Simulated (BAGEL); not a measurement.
# PBE0/cc-pVDZ (density fitting with cc-pvqz-jkfit) run of C4H4 (1-buten-3-yne)

Aim: the energy change on altering one bond length of C4H4 (1-buten-3-yne) at PBE0/cc-pVDZ (density fitting with cc-pvqz-jkfit), from 2 runs. 

The results are computed with BAGEL 1.2.2.

1 further run of the same task is left out (set aside as unsound or not needed).

**Measured values to compare with.**

From NIST CCCBDB, for the gas: dipole moment 0.22 D.

The runs below are set against these values where they give the same quantity.

## 1. The structure to begin with

C4H4 has 8 atoms, charge 0, and is taken as a singlet. As SMILES, `C#CC=C`. Geometry: relaxed at PBE0-D4/def2-TZVP.

Bond lengths: C1–C2 1.203 Å, C2–C3 1.418 Å, C3–C4 1.332 Å, C1–H5 1.064 Å, C3–H6 1.087 Å, C4–H7 1.083 Å, C4–H8 1.083 Å. Angles: C1–C2–C3 178.4°, C2–C3–C4 124.2°, C2–C1–H5 179.5°, C2–C3–H6 116.0°, C4–C3–H6 119.8°, C3–C4–H7 120.7°, C3–C4–H8 121.4°, H7–C4–H8 117.8°.

## 2. The energy at PBE0/cc-pVDZ (density fitting with cc-pvqz-jkfit)

File job.json:

```json
{ "bagel": [

{
  "title": "molecule",
  "basis": "cc-pvdz.json",
  "df_basis": "cc-pvqz-jkfit",
  "angstrom": true,
  "geometry": [
    { "atom": "C", "xyz": [   -1.091410,    1.580200,   -0.894340 ] },
    { "atom": "C", "xyz": [   -0.344360,    0.836000,   -0.315100 ] },
    { "atom": "C", "xyz": [    0.557310,   -0.009980,    0.378930 ] },
    { "atom": "C", "xyz": [    0.447630,   -1.336260,    0.433930 ] },
    { "atom": "H", "xyz": [   -1.757270,    2.231190,   -1.409380 ] },
    { "atom": "H", "xyz": [    1.379720,    0.485740,    0.888310 ] },
    { "atom": "H", "xyz": [    1.169620,   -1.929270,    0.981270 ] },
    { "atom": "H", "xyz": [   -0.361240,   -1.857610,   -0.063610 ] }
  ]
},
{ "title": "ks", "xc_func": "pbe0" },
{ "title": "print", "file": "orbitals.molden", "orbitals": true }

]}
```

The basis set cc-pVDZ is read from a file made from the Basis Set Exchange's data (not shown).

On the command line:

```console
$ BAGEL_NUM_THREADS=1 BAGEL job.json > job.out
```

The program printed:

```text
* using 1 threads per process

  ===============================================================
  ===============================================================

  *** Geometry ***

  { "atom" : "C", "xyz" : [     -2.062466,      2.986145,     -1.690058 ] },
  { "atom" : "C", "xyz" : [     -0.650746,      1.579811,     -0.595453 ] },
  { "atom" : "C", "xyz" : [      1.053163,     -0.018859,      0.716074 ] },
  { "atom" : "C", "xyz" : [      0.845898,     -2.525165,      0.820009 ] },
  { "atom" : "H", "xyz" : [     -3.320759,      4.216338,     -2.663342 ] },
  { "atom" : "H", "xyz" : [      2.607293,      0.917916,      1.678663 ] },
  { "atom" : "H", "xyz" : [      2.210261,     -3.645792,      1.854332 ] },
  { "atom" : "H", "xyz" : [     -0.682645,     -3.510374,     -0.120205 ] },

  Number of auxiliary basis functions:      628

  Since a DF basis is specified, we compute 2- and 3-index integrals:
    o Being stored without compression. Storage requirement is 0.029 GB

  Number of basis functions:       76
  Number of electrons      :       28

    * METHOD: MOLECULE                             0.39

  *** Kohn-Sham DFT ***

    * Removing 13098 points whose weight is below 1.00e-10
    * Grid points: 106150

  === Nuclear Repulsion ===
    90.4501757952

       - DIIS with orbital gradients will be used.

  === KS iteration (pbe0 / cc-pvdz.json) ===
      0       -124.76383431          0.10465066           0.26
      1       -129.32755987          0.15103430           0.26
      2       -124.27826759          0.13741925           0.26
      3       -149.24115208          0.10109881           0.25
      4       -153.58793586          0.05209172           0.26
      5       -152.63681453          0.07181192           0.26
      6       -152.96575995          0.06413237           0.26
      7       -154.02766943          0.03926217           0.26
      8       -154.35925004          0.02174570           0.26
      9       -154.54365767          0.00245000           0.26
     10       -154.54568405          0.00065028           0.26
     11       -154.54582842          0.00014777           0.26
     12       -154.54583676          0.00003370           0.27
     13       -154.54583715          0.00001055           0.27
     14       -154.54583719          0.00000304           0.26
     15       -154.54583719          0.00000207           0.26
     16       -154.54583719          0.00000097           0.26
     17       -154.54583719          0.00000056           0.26
     18       -154.54583719          0.00000013           0.26
     19       -154.54583719          0.00000006           0.26
     20       -154.54583719          0.00000002           0.26
     21       -154.54583719          0.00000001           0.26
    * SCF iteration converged.

    * Permanent dipole moment:
           (   -0.074774,     0.118155,    -0.062259) a.u.

    * METHOD: KS                                   6.30

    * METHOD: PRINT                                0.01

  ===============================================================
```

It took 6.9 s on 1 thread of Arm Neoverse V1, shared host; peak memory 0.38 GiB.

## 3. The distorted shape

File calc.json:

```json
{ "bagel": [

{
  "title": "molecule",
  "basis": "cc-pvdz.json",
  "df_basis": "cc-pvqz-jkfit",
  "angstrom": "true",
  "geometry": [
    { "atom": "C", "xyz": [   -0.991517,    1.482537,   -0.817073 ] },
    { "atom": "C", "xyz": [   -0.244467,    0.738337,   -0.237833 ] },
    { "atom": "C", "xyz": [    0.657203,   -0.107643,    0.456197 ] },
    { "atom": "C", "xyz": [    0.547523,   -1.433923,    0.511197 ] },
    { "atom": "H", "xyz": [   -1.757270,    2.231190,   -1.409380 ] },
    { "atom": "H", "xyz": [    1.479613,    0.388077,    0.965577 ] },
    { "atom": "H", "xyz": [    1.269513,   -2.026933,    1.058537 ] },
    { "atom": "H", "xyz": [   -0.261347,   -1.955273,    0.013657 ] }
  ]
},
{
  "title": "ks",
  "xc_func": "pbe0"
},
{
  "title": "print",
  "file": "orbitals.molden",
  "orbitals": "true"
}

]}
```

The basis set cc-pVDZ is read from a file made from the Basis Set Exchange's data (not shown).

On the command line:

```console
$ BAGEL_NUM_THREADS=1 BAGEL calc.json > calc.out
```

The program printed:

```text
* using 1 threads per process

  ===============================================================
  ===============================================================

  *** Geometry ***

  { "atom" : "C", "xyz" : [     -1.873696,      2.801589,     -1.544044 ] },
  { "atom" : "C", "xyz" : [     -0.461976,      1.395255,     -0.449439 ] },
  { "atom" : "C", "xyz" : [      1.241934,     -0.203416,      0.862087 ] },
  { "atom" : "C", "xyz" : [      1.034669,     -2.709722,      0.966022 ] },
  { "atom" : "H", "xyz" : [     -3.320759,      4.216338,     -2.663342 ] },
  { "atom" : "H", "xyz" : [      2.796063,      0.733359,      1.824676 ] },
  { "atom" : "H", "xyz" : [      2.399032,     -3.830348,      2.000345 ] },
  { "atom" : "H", "xyz" : [     -0.493874,     -3.694930,      0.025808 ] },

  Number of auxiliary basis functions:      628

  Since a DF basis is specified, we compute 2- and 3-index integrals:
    o Being stored without compression. Storage requirement is 0.029 GB

  Number of basis functions:       76
  Number of electrons      :       28

    * METHOD: MOLECULE                             0.38

  *** Kohn-Sham DFT ***

    * Removing 12916 points whose weight is below 1.00e-10
    * Grid points: 106332

  === Nuclear Repulsion ===
    89.8998169660

       - DIIS with orbital gradients will be used.

  === KS iteration (pbe0 / cc-pvdz.json) ===
      0       -125.06668443          0.10513124           0.26
      1       -129.42875503          0.14975682           0.26
      2       -124.42000037          0.13697012           0.26
      3       -149.26291687          0.09965532           0.26
      4       -153.59742857          0.05018931           0.26
      5       -152.73515047          0.06881207           0.26
      6       -152.87603106          0.06515028           0.26
      7       -154.00992938          0.03891990           0.26
      8       -154.37409796          0.02025414           0.26
      9       -154.53137435          0.00186415           0.26
     10       -154.53264925          0.00061117           0.26
     11       -154.53276952          0.00026744           0.27
     12       -154.53279533          0.00006122           0.27
     13       -154.53279680          0.00000760           0.26
     14       -154.53279682          0.00000151           0.27
     15       -154.53279682          0.00000104           0.26
     16       -154.53279682          0.00000030           0.27
     17       -154.53279682          0.00000031           0.27
     18       -154.53279682          0.00000006           0.27
     19       -154.53279682          0.00000004           0.27
     20       -154.53279682          0.00000001           0.27
    * SCF iteration converged.

    * Permanent dipole moment:
           (   -0.030711,     0.071928,    -0.027869) a.u.

    * METHOD: KS                                   6.08

    * METHOD: PRINT                                0.01

  ===============================================================
```

Wall time 6.6 s (1 thread of Arm Neoverse V1, shared host); peak memory 0.38 GiB.

## 4. Results

Level: PBE0/cc-pVDZ (density fitting with cc-pvqz-jkfit).

```
                                                         quantity          value
                                        first shape: total energy  -154.54584 Eh
                                       first shape: dipole moment         0.39 D
                                         first shape: HOMO energy       -7.06 eV
                                         first shape: LUMO energy       -0.74 eV
                                       first shape: HOMO–LUMO gap        6.32 eV
                                    distorted shape: total energy  -154.53280 Eh
                                   distorted shape: dipole moment         0.21 D
                                     distorted shape: HOMO energy       -7.03 eV
                                     distorted shape: LUMO energy       -0.70 eV
                                   distorted shape: HOMO–LUMO gap        6.33 eV
energy change with the C1–H5 bond stretched from 1.064 to 1.224 Å       0.355 eV
```

In words: With the C1–H5 bond stretched from 1.064 to 1.224 Å the energy rises by 0.35 eV (34.2 kJ/mol). The first shape isn't relaxed at this level, so the change isn't measured from a minimum. Experiment gives 0.22 D for the dipole moment (NIST CCCBDB), so the computed value is 0.17 D (77 %) too high.
